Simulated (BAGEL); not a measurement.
**A workflow on CH4O (methanol)**

Aim: the energy (HF/ANO-RCC-MB), then a single-point energy (CASSCF(2,2)/ANO-RCC-MB) of CH4O (methanol). 

Program for the calculation: BAGEL 1.2.2.

**What was measured.**

NIST CCCBDB quotes, for the gas: dipole moment 1.7 D.

The runs below try to reproduce these values; the comparison stands at the end.

## Step 1: The molecule

CH4O has 6 atoms, charge 0, and is taken as a singlet. SMILES: `CO`. Geometry: relaxed at PBE0-D4/def2-TZVP.

Bond lengths: C1–O2 1.409 Å, C1–H3 1.090 Å, C1–H4 1.097 Å, C1–H5 1.097 Å, O2–H6 0.959 Å. Angles: C1–O2–H6 108.5°, O2–C1–H3 107.0°, O2–C1–H4 112.4°, O2–C1–H5 112.4°, H3–C1–H4 108.1°, H3–C1–H5 108.1°, H4–C1–H5 108.6°.

## Step 2: The energy at HF/ANO-RCC-MB (DKH2, density fitting with svp-jkfit) (run 1)

Contents of input.json:

```json
{ "bagel" : [

{
  "title" : "molecule",
  "basis" : "ano-rcc-mb.json",
  "df_basis" : "svp-jkfit",
  "angstrom" : false,
  "dkh" : true,
  "geometry" : [
    { "atom" : "C", "xyz" : [ -0.16705179, -0.39192920, -0.52099749 ] },
    { "atom" : "O", "xyz" : [ -0.31180481,  0.59809832,  1.94660688 ] },
    { "atom" : "H", "xyz" : [ -1.63404618, -1.83001078, -0.68200216 ] },
    { "atom" : "H", "xyz" : [  1.66069132, -1.29181678, -0.90555676 ] },
    { "atom" : "H", "xyz" : [ -0.51532831,  1.04766416, -1.97174024 ] },
    { "atom" : "H", "xyz" : [  0.96772875,  1.86799427,  2.13368977 ] }
  ]
},
{
  "title" : "hf"
},
{
  "title" : "print",
  "file" : "orbitals.molden",
  "orbitals" : true
}

]}
```

The basis set ANO-RCC-MB is read from a file made from the Basis Set Exchange's data (not shown).

Command:

```sh
$ BAGEL_NUM_THREADS=1 BAGEL input.json > input.out
```

What it wrote:

```text
* using 1 threads per process

  ===============================================================
  ===============================================================

  *** Geometry ***

  { "atom" : "C", "xyz" : [     -0.167052,     -0.391929,     -0.520997 ] },
  { "atom" : "O", "xyz" : [     -0.311805,      0.598098,      1.946607 ] },
  { "atom" : "H", "xyz" : [     -1.634046,     -1.830011,     -0.682002 ] },
  { "atom" : "H", "xyz" : [      1.660691,     -1.291817,     -0.905557 ] },
  { "atom" : "H", "xyz" : [     -0.515328,      1.047664,     -1.971740 ] },
  { "atom" : "H", "xyz" : [      0.967729,      1.867994,      2.133690 ] },

  Number of auxiliary basis functions:      224

  Since a DF basis is specified, we compute 2- and 3-index integrals:
    o Being stored without compression. Storage requirement is 0.000 GB

  Number of basis functions:       14
  Number of electrons      :       18

    * METHOD: MOLECULE                             0.05

  *** RHF ***

  === Nuclear Repulsion ===
    40.4580026403

      * DIIS with orbital gradients will be used.

  === RHF iteration (ano-rcc-mb.json) ===
      0       -114.93290803          0.02560011           0.00
      1       -114.97658639          0.00665283           0.00
      2       -114.97895163          0.00121703           0.00
      3       -114.97910367          0.00011482           0.00
      4       -114.97910498          0.00003010           0.00
      5       -114.97910508          0.00000335           0.00
      6       -114.97910508          0.00000076           0.00
      7       -114.97910508          0.00000012           0.00
      8       -114.97910508          0.00000003           0.00
      9       -114.97910508          0.00000001           0.00
    * SCF iteration converged.

    * Permanent dipole moment:
           (   -0.497693,    -0.208927,     0.552552) a.u.

    * METHOD: HF                                   0.09

    * METHOD: PRINT                                0.00

  ===============================================================
```

Run time: 0.26 s. Hardware: 1 thread of Arm Neoverse V1, shared host.

## Step 3: The energy at CASSCF(2,2)/ANO-RCC-MB (DKH2, density fitting with svp-jkfit, 2 states averaged) (run 2)

Contents of casscf.json:

```json
{ "bagel": [

{
  "title": "molecule",
  "basis": "ano-rcc-mb.json",
  "df_basis": "svp-jkfit",
  "angstrom": "false",
  "dkh": "true",
  "geometry": [
    { "atom": "C", "xyz": [ -0.16705179, -0.39192920, -0.52099749 ] },
    { "atom": "O", "xyz": [ -0.31180481,  0.59809832,  1.94660688 ] },
    { "atom": "H", "xyz": [ -1.63404618, -1.83001078, -0.68200216 ] },
    { "atom": "H", "xyz": [  1.66069132, -1.29181678, -0.90555676 ] },
    { "atom": "H", "xyz": [ -0.51532831,  1.04766416, -1.97174024 ] },
    { "atom": "H", "xyz": [  0.96772875,  1.86799427,  2.13368977 ] }
  ]
},
{
  "title": "hf",
  "charge": 0
},
{
  "title": "casscf",
  "nstate": 2,
  "nact": 2,
  "nclosed": 8,
  "charge": 0,
  "active": [6, 13],
  "maxiter": 200,
  "natocc": "true"
},
{
  "title": "print",
  "file": "orbitals.molden",
  "orbitals": "true"
}

]}
```

The basis set ANO-RCC-MB is read from a file made from the Basis Set Exchange's data (not shown).

Command:

```sh
$ BAGEL_NUM_THREADS=1 BAGEL casscf.json > casscf.out
```

What it wrote:

```text
* using 1 threads per process

  ===============================================================
  ===============================================================

  *** Geometry ***

  { "atom" : "C", "xyz" : [     -0.167052,     -0.391929,     -0.520997 ] },
  { "atom" : "O", "xyz" : [     -0.311805,      0.598098,      1.946607 ] },
  { "atom" : "H", "xyz" : [     -1.634046,     -1.830011,     -0.682002 ] },
  { "atom" : "H", "xyz" : [      1.660691,     -1.291817,     -0.905557 ] },
  { "atom" : "H", "xyz" : [     -0.515328,      1.047664,     -1.971740 ] },
  { "atom" : "H", "xyz" : [      0.967729,      1.867994,      2.133690 ] },

  Number of auxiliary basis functions:      224

  Since a DF basis is specified, we compute 2- and 3-index integrals:
    o Being stored without compression. Storage requirement is 0.000 GB

  Number of basis functions:       14
  Number of electrons      :       18

    * METHOD: MOLECULE                             0.05

  *** RHF ***

  === Nuclear Repulsion ===
    40.4580026403

      * DIIS with orbital gradients will be used.

  === RHF iteration (ano-rcc-mb.json) ===
      0       -114.93290803          0.02560011           0.00
      1       -114.97658639          0.00665283           0.00
      2       -114.97895163          0.00121703           0.00
      3       -114.97910367          0.00011482           0.00
      4       -114.97910498          0.00003010           0.00
      5       -114.97910508          0.00000335           0.00
      6       -114.97910508          0.00000076           0.00
      7       -114.97910508          0.00000012           0.00
      8       -114.97910508          0.00000003           0.00
      9       -114.97910508          0.00000001           0.00
    * SCF iteration converged.

    * Permanent dipole moment:
           (   -0.497693,    -0.208927,     0.552552) a.u.

    * METHOD: HF                                   0.09

  ---------------------------
      CASSCF calculation
  ---------------------------

    ==== Active orbitals : =====
         Orbital 6
         Orbital 13
    ============================

    * nstate   :      2
    * nclosed  :      8
    * nact     :      2
    * nvirt    :      4
  === CASSCF iteration (ano-rcc-mb.json) ===

    * Using the second-order algorithm

      0  0      -114.98275116     2.34e-02      0.00
      0  1      -114.03952096     0.00e+00      0.00

      1  0      -114.98185999     8.58e-04      0.01
      1  1      -114.04497790     0.00e+00      0.01

      2  0      -114.98156832     3.05e-05      0.01
      2  1      -114.04526544     0.00e+00      0.01

      3  0      -114.98157204     9.10e-07      0.01
      3  1      -114.04526165     0.00e+00      0.01

      4  0      -114.98157178     3.28e-08      0.01
      4  1      -114.04526191     0.00e+00      0.01

      5  0      -114.98157177     1.49e-09      0.01
      5  1      -114.04526191     0.00e+00      0.01

    * Second-order optimization converged. *

     guess   0:   closed 1.                   open ..
     guess   1:   closed ..                   open 11

  === FCI iteration ===

      0  0      -114.97728355     4.35e-02      0.00
      0  1      -114.04526080     4.80e-04      0.00

      1  0 *    -114.98157177     1.27e-14      0.00
      1  1 *    -114.04526191     1.76e-16      0.00

     * ci vector, state   0, <S^2> = 0.0000
       2.     0.9985107701

     * ci vector, state   1, <S^2> = 0.0000
       ba    -0.7069133245
       ab    -0.7069133245

    * METHOD: CASSCF                               0.13

    * METHOD: PRINT                                0.00

  ===============================================================
```

Wall time 0.4 s (1 thread of Arm Neoverse V1, shared host).

## Step 4: What came out

```
                                                                        quantity          value
                                              run 1, HF/ANO-RCC-MB: total energy  -114.97911 Eh
                                             run 1, HF/ANO-RCC-MB: dipole moment         1.96 D
                                               run 1, HF/ANO-RCC-MB: HOMO energy      -13.14 eV
                                               run 1, HF/ANO-RCC-MB: LUMO energy       11.19 eV
                                             run 1, HF/ANO-RCC-MB: HOMO–LUMO gap       24.33 eV
                  run 2, CASSCF(2,2)/ANO-RCC-MB: energy of the lowest of 2 roots  -114.98157 Eh
run 2, CASSCF(2,2)/ANO-RCC-MB: lowest excitation energy within this active space       25.48 eV
```

What this shows: At HF/ANO-RCC-MB: Experiment gives 1.70 D for the dipole moment (NIST CCCBDB), so the computed value is 0.26 D (15 %) too high.
